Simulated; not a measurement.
# C₄H₅F: one molecule under many settings

Aim: run C₄H₅F under a spread of inputs, and see what each costs and gives.

Method: the settings change from run to run; program: unnamed code, Gaussian basis.

## (1) The molecule

The geometry comes from an earlier relaxation with PBE0-D4 in a triple-zeta def2 set; it is a stationary point, not always the lowest conformer.

10 atoms, charge 0, spin multiplicity 1.

Atoms are counted from 1 here; the program's logs count them from 0.

Bond lengths: C1–C2 1.299 Å, C1–H6 1.087 Å, C1–H7 1.087 Å, C2–C3 1.302 Å, C3–C4 1.482 Å, C3–F5 1.353 Å, C4–H8 1.094 Å, C4–H9 1.089 Å, C4–H10 1.094 Å. Angles: C2–C1–H6 121.5°, C2–C1–H7 121.5°, H6–C1–H7 117.0°, C1–C2–C3 178.3°, C2–C3–C4 127.4°, C2–C3–F5 119.7°, C4–C3–F5 112.9°, C3–C4–H8 110.2°, C3–C4–H9 110.5°, C3–C4–H10 110.2°, H8–C4–H9 109.0°, H8–C4–H10 107.8°, H9–C4–H10 109.0°.

## (2) BHLYP/x2c-TZVPPall

Set apart from the defaults: coordinates scaled by 1.12, density fitting with cc-pVTZ-jkfit, D3(BJ) with three-body dispersion.

The input, in.yaml:

```yaml
crystal:
  periodic: [false, false, false]
  atoms:
    - {symbol: C, position_ang: [-1.353635, 1.629393, -1.043994]}
    - {symbol: C, position_ang: [-0.281784, 0.751511, -0.598619]}
    - {symbol: C, position_ang: [0.765484, -0.147093, -0.125861]}
    - {symbol: C, position_ang: [0.629632, -1.340573, 1.019835]}
    - {symbol: F, position_ang: [2.163545, -0.037912, -0.700575]}
    - {symbol: H, position_ang: [-1.568540, 2.697399, -0.500894]}
    - {symbol: H, position_ang: [-2.070827, 1.332806, -1.981786]}
    - {symbol: H, position_ang: [0.919828, -2.427466, 0.535378]}
    - {symbol: H, position_ang: [-0.509870, -1.389473, 1.451668]}
    - {symbol: H, position_ang: [1.399351, -1.125823, 1.948094]}
basis:
  gaussian: {orbitals: x2c-TZVPPall, fitting: {mean_field: cc-pVTZ-jkfit}}
hamiltonian: {xc: {name: BHLYP}, dispersion: d3bjatm}
```

Launch:

```bash
> dft run in.yaml --threads 2 --pin off --events-out ev --progress --plain --max-ram 4352MiB
```

The log of the run:

```text
Functional definition: BHLYP
  name "BHLYP"
  cite "Becke, J. Chem. Phys. 98, 1372 (1993) doi:10.1063/1.464304"
  cite "Becke, Phys. Rev. A 38, 3098 (1988) doi:10.1103/PhysRevA.38.3098"
  cite "Lee, Yang & Parr, Phys. Rev. B 37, 785 (1988) doi:10.1103/PhysRevB.37.785"
  parameter a = 0.5
  exchange = (1 - a)*b88_x + a*exact_x
  correlation = lyp_c
545 factors; integrals over basis functions are off by at most 8.4e-1 eV
mean field evaluation 1: about -6940.5234 eV, gradient 3.7e1 eV
mean field evaluation 2: about -6941.1342 eV, gradient 3.6e1 eV
mean field evaluation 4: about -6943.7562 eV, gradient 2.6e0 eV
mean field evaluation 8: about -6943.7738 eV, gradient 6.4e-2 eV
mean field evaluation 16: about -6943.7738 eV, gradient 2.3e-5 eV
mean field -6943.77380531 eV, -255.1789806861 hartree, gradient 2.3e-5 eV, S^2 0.000000; 0 other end points of the search recorded, 0 dependent functions left out
reference -6943.77399160 eV, -255.1789875321 hartree; 19, 19 occupied and 206, 206 virtual orbitals, 545 factors
Total energy: -6943.97008606 eV, -255.1861938708 hartree
Relativity: scalar
```

Run time: 2.8 s. Hardware: 2 threads of Arm Neoverse V1, shared host.

## (3) PBE0-DH/cc-pVTZ-DK

This run has atoms shaken by 0.08 Å, a grid of angular degree 47, high accuracy.

The input, in.yaml:

```yaml
crystal:
  periodic: [false, false, false]
  atoms:
    - {symbol: C, position_ang: [-1.266820, 1.295297, -0.991746]}
    - {symbol: C, position_ang: [-0.145455, 0.541096, -0.641636]}
    - {symbol: C, position_ang: [0.634709, -0.051798, -0.130678]}
    - {symbol: C, position_ang: [0.550066, -1.315021, 1.028090]}
    - {symbol: F, position_ang: [1.943833, 0.046297, -0.525673]}
    - {symbol: H, position_ang: [-1.446077, 2.410057, -0.530636]}
    - {symbol: H, position_ang: [-1.861832, 1.104622, -1.741082]}
    - {symbol: H, position_ang: [0.746680, -2.321603, 0.474747]}
    - {symbol: H, position_ang: [-0.397918, -1.157960, 1.319522]}
    - {symbol: H, position_ang: [1.191184, -1.086702, 1.598705]}
basis:
  gaussian: {orbitals: cc-pVTZ-DK, final_grid: {core_spheres: 20, valence_spheres: 16, degree: 47}}
hamiltonian: {xc: {name: PBE0-DH}}
accuracy: high
```

Same command.

The log of the run (excerpt; [...] marks lines left out):

```text
Functional definition: PBE0-DH
  name "PBE0-DH"
  cite "Brémond & Adamo, J. Chem. Phys. 135, 024106 (2011) doi:10.1063/1.3604569"
  cite "Perdew, Burke & Ernzerhof, Phys. Rev. Lett. 77, 3865 (1996) doi:10.1103/PhysRevLett.77.3865"
[...]
3860 factors; integrals over basis functions are off by at most 1.8e-8 eV
[...]
mean field -6934.88200073 eV, -254.8522128950 hartree, gradient 5.3e-8 eV, S^2 0.000000; 0 other end points of the search recorded, 0 dependent functions left out
5 core orbitals not correlated: weight in the atoms' cores, before any rotation towards them, 1.000 or more for the frozen orbitals, at most 0.000 for the correlated occupied ones
reference -6934.88200257 eV, -254.8522129627 hartree; 14, 14 occupied and 201, 201 virtual orbitals, 3860 factors
second order -29.76108201 eV of doubles, -0.00000000 eV of singles
Total energy: -6938.60213782 eV, -254.9889254116 hartree
Relativity: scalar
```

It took 25 s on 2 threads of Arm Neoverse V1, shared host; peak memory 1.3 GiB.

## (4) B2GP-PLYP/cc-pVTZ

This run has a point charge of 2.00 e beside it, high accuracy.

The input, in.yaml:

```yaml
crystal:
  periodic: [false, false, false]
  atoms:
    - {symbol: C, position_ang: [-1.208602, 1.454815, -0.932138]}
    - {symbol: C, position_ang: [-0.251593, 0.670992, -0.534481]}
    - {symbol: C, position_ang: [0.683468, -0.131333, -0.112376]}
    - {symbol: C, position_ang: [0.562171, -1.196940, 0.910567]}
    - {symbol: F, position_ang: [1.931737, -0.033850, -0.625513]}
    - {symbol: H, position_ang: [-1.400482, 2.408392, -0.447227]}
    - {symbol: H, position_ang: [-1.848953, 1.190005, -1.769452]}
    - {symbol: H, position_ang: [0.821275, -2.167380, 0.478016]}
    - {symbol: H, position_ang: [-0.455241, -1.240601, 1.296132]}
    - {symbol: H, position_ang: [1.249420, -1.005199, 1.739370]}
basis:
  gaussian: {orbitals: cc-pVTZ, point_charges: [{charge: 2.00, position_ang: [5.717, 0.875, 0.073]}]}
hamiltonian: {xc: {name: B2GP-PLYP}}
accuracy: high
```

The command is unchanged.

The log of the run (excerpt; [...] marks lines left out):

```text
Functional definition: B2GP-PLYP
  name "B2GP-PLYP"
  cite "Karton, Tarnopolsky, Lamère, Schatz & Martin, J. Phys. Chem. A 112, 12868 (2008) doi:10.1021/jp801805p"
  cite "Becke, Phys. Rev. A 38, 3098 (1988) doi:10.1103/PhysRevA.38.3098"
  cite "Lee, Yang & Parr, Phys. Rev. B 37, 785 (1988) doi:10.1103/PhysRevB.37.785"
[...]
3890 factors; integrals over basis functions are off by at most 1.1e-8 eV
[...]
mean field -6931.02496056 eV, -254.7104692830 hartree, gradient 8.4e-8 eV, S^2 0.000000; 0 other end points of the search recorded, 0 dependent functions left out
5 core orbitals not correlated: weight in the atoms' cores, before any rotation towards them, 1.000 or more for the frozen orbitals, at most 0.000 for the correlated occupied ones
reference -6931.02498069 eV, -254.7104700227 hartree; 14, 14 occupied and 201, 201 virtual orbitals, 3890 factors
second order -27.75799908 eV of doubles, -0.00000000 eV of singles
Total energy: -6941.01786035 eV, -255.0777015772 hartree
```

Run time: 26 s. Hardware: 2 threads of Arm Neoverse V1, shared host; peak memory 1.3 GiB.

## (5) PBE-QIDH/cc-pVTZ

Set apart from the defaults: density fitting with def2-universal-jkfit, high accuracy.

in.yaml, as its differences from that of step 4:

```diff
@@ -14,4 +14,4 @@
 basis:
-  gaussian: {orbitals: cc-pVTZ, point_charges: [{charge: 2.00, position_ang: [5.717, 0.875, 0.073]}]}
-hamiltonian: {xc: {name: B2GP-PLYP}}
+  gaussian: {orbitals: cc-pVTZ, fitting: {mean_field: def2-universal-jkfit}}
+hamiltonian: {xc: {name: PBE-QIDH}}
 accuracy: high
```

The command is unchanged.

The log of the run (excerpt; [...] marks lines left out):

```text
Functional definition: PBE-QIDH
  name "PBE-QIDH"
  cite "Brémond, Sancho-García, Pérez-Jiménez & Adamo, J. Chem. Phys. 141, 031101 (2014) doi:10.1063/1.4890314"
  cite "Perdew, Burke & Ernzerhof, Phys. Rev. Lett. 77, 3865 (1996) doi:10.1103/PhysRevLett.77.3865"
[...]
467 factors; integrals over basis functions are off by at most 9.4e-1 eV
[...]
mean field -6928.97602955 eV, -254.6351724572 hartree, gradient 8.6e-8 eV, S^2 0.000000; 0 other end points of the search recorded, 0 dependent functions left out
5 core orbitals not correlated: weight in the atoms' cores, before any rotation towards them, 1.000 or more for the frozen orbitals, at most 0.000 for the correlated occupied ones
reference -6928.97603068 eV, -254.6351724989 hartree; 14, 14 occupied and 201, 201 virtual orbitals, 467 factors
second order -27.25588198 eV of doubles, -0.00000000 eV of singles
Total energy: -6938.06132468 eV, -254.9690508949 hartree
```

Wall time 8.5 s (2 threads of Arm Neoverse V1, shared host).

## (6) B3LYP5/aug-cc-pVDZ

Options: multiplicity 3, density fitting with cc-pVTZ-jkfit.

in.yaml, as its differences from that of step 5:

```diff
@@ -14,4 +14,5 @@
 basis:
-  gaussian: {orbitals: cc-pVTZ, fitting: {mean_field: def2-universal-jkfit}}
-hamiltonian: {xc: {name: PBE-QIDH}}
-accuracy: high
+  gaussian: {orbitals: aug-cc-pVDZ, fitting: {mean_field: cc-pVTZ-jkfit}}
+magnetization: {spin_polarized: true, initial_magnetization: 2}
+hamiltonian: {xc: {name: B3LYP5}}
+output: {forces: true}
```

Same command.

The log of the run (excerpt; [...] marks lines left out):

```text
Functional definition: B3LYP5
  name "B3LYP5"
  cite "Stephens, Devlin, Chabalowski & Frisch, J. Phys. Chem. 98, 11623 (1994) doi:10.1021/j100096a001"
  cite "Becke, Phys. Rev. A 38, 3098 (1988) doi:10.1103/PhysRevA.38.3098"
  cite "Lee, Yang & Parr, Phys. Rev. B 37, 785 (1988) doi:10.1103/PhysRevB.37.785"
  cite "Vosko, Wilk & Nusair, Can. J. Phys. 58, 1200 (1980) doi:10.1139/p80-159"
[...]
545 factors; integrals over basis functions are off by at most 2.1e-1 eV
[...]
mean field -6937.20258571 eV, -254.9374928200 hartree, gradient 6.8e-6 eV, S^2 2.008240; 4 other end points of the search recorded, 0 dependent functions left out
[...]
reference -6937.20294476 eV, -254.9375060147 hartree; 20, 18 occupied and 140, 142 virtual orbitals, 545 factors
Total energy: -6937.20294476 eV, -254.9375060147 hartree
Atom 0 at    -1.208602     1.454815    -0.932138 Å, force    -3.139379     2.474297    -1.202718 eV/Å
Atom 1 at    -0.251593     0.670992    -0.534481 Å, force     1.250066    -0.521097     0.343588 eV/Å
Atom 2 at     0.683468    -0.131333    -0.112376 Å, force    -0.332996    -1.638248     1.032651 eV/Å
Atom 3 at     0.562171    -1.196940     0.910567 Å, force     0.065153    -0.449339    -0.325571 eV/Å
Atom 4 at     1.931737    -0.033850    -0.625513 Å, force     2.099510     0.242878     0.007370 eV/Å
Atom 5 at    -1.400482     2.408392    -0.447227 Å, force     0.312884     0.463465    -0.380504 eV/Å
Atom 6 at    -1.848953     1.190005    -1.769452 Å, force    -0.546995    -0.260921     0.251114 eV/Å
Atom 7 at     0.821275    -2.167380     0.478016 Å, force     0.211644    -0.378604     0.051646 eV/Å
Atom 8 at    -0.455241    -1.240601     1.296132 Å, force    -0.184643     0.041822     0.059301 eV/Å
Atom 9 at     1.249420    -1.005199     1.739370 Å, force     0.264755     0.025746     0.163123 eV/Å
Dipole moment:    -0.002021    -0.358032     0.351900 e Å
```

Wall time 31 s (2 threads of Arm Neoverse V1, shared host).

Largest force 4.174 eV/Å, dipole 2.41 D, ⟨S²⟩ 2.008.

## (7) r2SCAN/aug-cc-pVTZ

This run has finite nuclei.

in.yaml, as its differences from that of step 6:

```diff
@@ -14,5 +14,3 @@
 basis:
-  gaussian: {orbitals: aug-cc-pVDZ, fitting: {mean_field: cc-pVTZ-jkfit}}
-magnetization: {spin_polarized: true, initial_magnetization: 2}
-hamiltonian: {xc: {name: B3LYP5}}
-output: {forces: true}
+  gaussian: {orbitals: aug-cc-pVTZ, nuclear_model: gaussian}
+hamiltonian: {xc: {name: r2SCAN}}
```

Same command.

The log of the run:

```text
Functional definition: r2SCAN
  name "r2SCAN"
  cite "Furness, Kaplan, Ning, Perdew & Sun, J. Phys. Chem. Lett. 11, 8208 (2020) doi:10.1021/acs.jpclett.0c02405"
  cite "Furness, Kaplan, Ning, Perdew & Sun, J. Phys. Chem. Lett. 11, 9248 (2020) doi:10.1021/acs.jpclett.0c03077"
  parent r2scan
  parameter k0 = 0.174
  parameter k1 = 0.065
  parameter a1 = 4.9479
  exchange = r2scan_x(k0 = k0, k1 = k1, a1 = a1)
  correlation = r2scan_c
1314 factors; their error is unknown
mean field evaluation 1: about -6932.2137 eV, gradient 6.9e1 eV
mean field evaluation 2: about -6926.6141 eV, gradient 8.0e1 eV
mean field evaluation 4: about -6943.3707 eV, gradient 7.3e0 eV
mean field evaluation 8: about -6943.4906 eV, gradient 3.1e-1 eV
mean field evaluation 16: about -6943.4511 eV, gradient 4.6e-4 eV
mean field -6943.45107117 eV, -255.1671204255 hartree, gradient 2.5e-5 eV, S^2 0.000000; 0 other end points of the search recorded, 0 dependent functions left out
reference -6943.45109435 eV, -255.1671212772 hartree; 19, 19 occupied and 326, 326 virtual orbitals, 1314 factors
Total energy: -6943.45109435 eV, -255.1671212772 hartree
```

Wall time 11 s (2 threads of Arm Neoverse V1, shared host); peak memory 0.51 GiB.

## (8) PBEsol/def2-TZVPD

This run has charge -1, multiplicity 2, coordinates scaled by 1.12.

The input, in.yaml:

```yaml
crystal:
  periodic: [false, false, false]
  atoms:
    - {symbol: C, position_ang: [-1.353635, 1.629393, -1.043994]}
    - {symbol: C, position_ang: [-0.281784, 0.751511, -0.598619]}
    - {symbol: C, position_ang: [0.765484, -0.147093, -0.125861]}
    - {symbol: C, position_ang: [0.629632, -1.340573, 1.019835]}
    - {symbol: F, position_ang: [2.163545, -0.037912, -0.700575]}
    - {symbol: H, position_ang: [-1.568540, 2.697399, -0.500894]}
    - {symbol: H, position_ang: [-2.070827, 1.332806, -1.981786]}
    - {symbol: H, position_ang: [0.919828, -2.427466, 0.535378]}
    - {symbol: H, position_ang: [-0.509870, -1.389473, 1.451668]}
    - {symbol: H, position_ang: [1.399351, -1.125823, 1.948094]}
basis:
  gaussian: {orbitals: def2-TZVPD}
total_charge: -1
magnetization: {spin_polarized: true, initial_magnetization: 1}
hamiltonian: {xc: {name: PBEsol}}
```

Launched as before.

The log of the run:

```text
Functional definition: PBEsol
  name "PBEsol"
  cite "Perdew et al., Phys. Rev. Lett. 100, 136406 (2008) doi:10.1103/PhysRevLett.100.136406"
  cite "Perdew, Burke & Ernzerhof, Phys. Rev. Lett. 77, 3865 (1996) doi:10.1103/PhysRevLett.77.3865"
  parent pbesol
  exchange = pbesol_x
  correlation = pbesol_c
1148 factors; their error is unknown
mean field evaluation 1: about -6896.5423 eV, gradient 5.1e1 eV
mean field evaluation 2: about -6772.9275 eV, gradient 1.4e2 eV
mean field evaluation 4: about -6901.0835 eV, gradient 3.7e1 eV
mean field evaluation 8: about -6909.7483 eV, gradient 1.3e0 eV
mean field evaluation 16: about -6909.7325 eV, gradient 1.7e-2 eV
mean field evaluation 32: about -6909.7325 eV, gradient 8.2e-6 eV
mean field evaluation 64: about -6909.5994 eV, gradient 1.6e0 eV
mean field -6909.73248919 eV, -253.9279853927 hartree, gradient 8.2e-6 eV, S^2 0.751927; 8 other end points of the search recorded, 0 dependent functions left out
reference -6909.73255037 eV, -253.9279876410 hartree; 20, 19 occupied and 213, 214 virtual orbitals, 1148 factors
Total energy: -6909.73255037 eV, -253.9279876410 hartree
```

Wall time 15 s (2 threads of Arm Neoverse V1, shared host).

⟨S²⟩ 0.752.

## (9) PBE-QIDH/cc-pVTZ

This run has atoms shaken by 0.15 Å, high accuracy.

The input, in.yaml:

```yaml
crystal:
  periodic: [false, false, false]
  atoms:
    - {symbol: C, position_ang: [-1.197143, 1.523900, -1.184122]}
    - {symbol: C, position_ang: [-0.018454, 0.923247, -0.668397]}
    - {symbol: C, position_ang: [0.508995, -0.072507, 0.072666]}
    - {symbol: C, position_ang: [0.693569, -1.071413, 0.848487]}
    - {symbol: F, position_ang: [2.034566, 0.101938, -0.539735]}
    - {symbol: H, position_ang: [-1.418591, 2.336728, -0.712302]}
    - {symbol: H, position_ang: [-1.658029, 1.435355, -1.860305]}
    - {symbol: H, position_ang: [0.949990, -2.196797, 0.612246]}
    - {symbol: H, position_ang: [-0.323107, -1.235035, 1.344953]}
    - {symbol: H, position_ang: [1.289553, -1.060911, 1.952037]}
basis:
  gaussian: {orbitals: cc-pVTZ}
hamiltonian: {xc: {name: PBE-QIDH}}
accuracy: high
```

Launched as before.

The log of the run (excerpt; [...] marks lines left out):

```text
Functional definition: PBE-QIDH
  name "PBE-QIDH"
  cite "Brémond, Sancho-García, Pérez-Jiménez & Adamo, J. Chem. Phys. 141, 031101 (2014) doi:10.1063/1.4890314"
  cite "Perdew, Burke & Ernzerhof, Phys. Rev. Lett. 77, 3865 (1996) doi:10.1103/PhysRevLett.77.3865"
[...]
3900 factors; integrals over basis functions are off by at most 2.4e-8 eV
[...]
mean field -6921.90240838 eV, -254.3752216741 hartree, gradient 2.1e-8 eV, S^2 0.000000; 0 other end points of the search recorded, 0 dependent functions left out; unrestricted orbitals would lower it
5 core orbitals not correlated: weight in the atoms' cores, before any rotation towards them, 1.000 or more for the frozen orbitals, at most 0.000 for the correlated occupied ones
reference -6921.90240946 eV, -254.3752217138 hartree; 14, 14 occupied and 201, 201 virtual orbitals, 3900 factors
second order -28.51945656 eV of doubles, -0.00000000 eV of singles
Total energy: -6931.40889498 eV, -254.7245786130 hartree
```

Wall time 25 s (2 threads of Arm Neoverse V1, shared host); peak memory 1.3 GiB.

## (10) CCSD/def2-SVP

Options: charge +1, multiplicity 2, relativity set to none, 4 DIIS vectors, high accuracy.

The input, in.yaml:

```yaml
crystal:
  periodic: [false, false, false]
  atoms:
    - {symbol: C, position_ang: [-1.208602, 1.454815, -0.932138]}
    - {symbol: C, position_ang: [-0.251593, 0.670992, -0.534481]}
    - {symbol: C, position_ang: [0.683468, -0.131333, -0.112376]}
    - {symbol: C, position_ang: [0.562171, -1.196940, 0.910567]}
    - {symbol: F, position_ang: [1.931737, -0.033850, -0.625513]}
    - {symbol: H, position_ang: [-1.400482, 2.408392, -0.447227]}
    - {symbol: H, position_ang: [-1.848953, 1.190005, -1.769452]}
    - {symbol: H, position_ang: [0.821275, -2.167380, 0.478016]}
    - {symbol: H, position_ang: [-0.455241, -1.240601, 1.296132]}
    - {symbol: H, position_ang: [1.249420, -1.005199, 1.739370]}
basis:
  gaussian: {orbitals: def2-SVP}
total_charge: 1
magnetization: {spin_polarized: true, initial_magnetization: 1}
hamiltonian: {xc: {name: HF}, pseudopotentials: {relativity: none}}
correlation: {method: ccsd, diis_vectors: 4}
accuracy: high
```

Launched as before.

The log of the run (excerpt; [...] marks lines left out):

```text
Functional definition: HF
  name "HF"
  cite "Fock, Z. Phys. 61, 126 (1930) doi:10.1007/BF01340294"
  parent pbe
[...]
2246 factors; integrals over basis functions are off by at most 8.5e-9 eV
[...]
mean field -6891.16612446 eV, -253.2456840736 hartree, gradient 3.1e-8 eV, S^2 0.859603; 6 other end points of the search recorded, 0 dependent functions left out
determinant -6891.16612446 eV, -253.2456840736 hartree, with singles and doubles -6910.72963389 eV, -253.9646297846 hartree
determinant -6890.37616397 eV, -253.2166535613 hartree, with singles and doubles -6909.63087027 eV, -253.9242509664 hartree
5 core orbitals not correlated: weight in the atoms' cores, before any rotation towards them, 1.000 or more for the frozen orbitals, at most 0.000 for the correlated occupied ones
reference -6891.16612446 eV, -253.2456840736 hartree; 14, 13 occupied and 76, 77 virtual orbitals, 2246 factors
second order -18.11838243 eV of doubles, -0.00000000 eV of singles
cycle   1  -19.56698602 eV  change   -3.5e-3 eV  update   3.3e-3
[...]
cycle  27  -19.56994985 eV  change    1.7e-9 eV  update   1.4e-9
Total energy: -6910.73607430 eV, -253.9648664655 hartree
```

It took 81 s on 2 threads of Arm Neoverse V1, shared host; peak memory 1.4 GiB.

⟨S²⟩ 0.860, T1 0.030. The spin excess of 0.11 shows a contaminated determinant.

## (11) The runs in one table

```
             level  charge  multiplicity               geometry  functions  energy (eV)   time
BHLYP/x2c-TZVPPall       0             1                 scaled        225    -6943.970  2.8 s
PBE0-DH/cc-pVTZ-DK       0             1                 shaken        220    -6938.602   25 s
 B2GP-PLYP/cc-pVTZ       0             1  relaxed, point charge        220    -6941.018   26 s
  PBE-QIDH/cc-pVTZ       0             1                relaxed        220    -6938.061  8.5 s
B3LYP5/aug-cc-pVDZ       0             3                relaxed        160    -6937.203   31 s
r2SCAN/aug-cc-pVTZ       0             1                relaxed        345    -6943.451   11 s
 PBEsol/def2-TZVPD      -1             2                 scaled        233    -6909.733   15 s
  PBE-QIDH/cc-pVTZ       0             1                 shaken        220    -6931.409   25 s
     CCSD/def2-SVP       1             2                relaxed         95    -6910.736   81 s
```

## (12) Summary of results

| quantity | value |
| --- | --- |
| runs | 9 |
| quickest | BHLYP/x2c-TZVPPall, 2.8 s |
| slowest | CCSD/def2-SVP, 81 s |
| spread of total energies, same state and geometry | 5.4 eV |

What this shows: Run time spans a factor of 29, from BHLYP/x2c-TZVPPall to CCSD/def2-SVP. The jobs differ in tasks and options as well as level. The totals spread over 5 eV; they can't be compared across methods or bases.
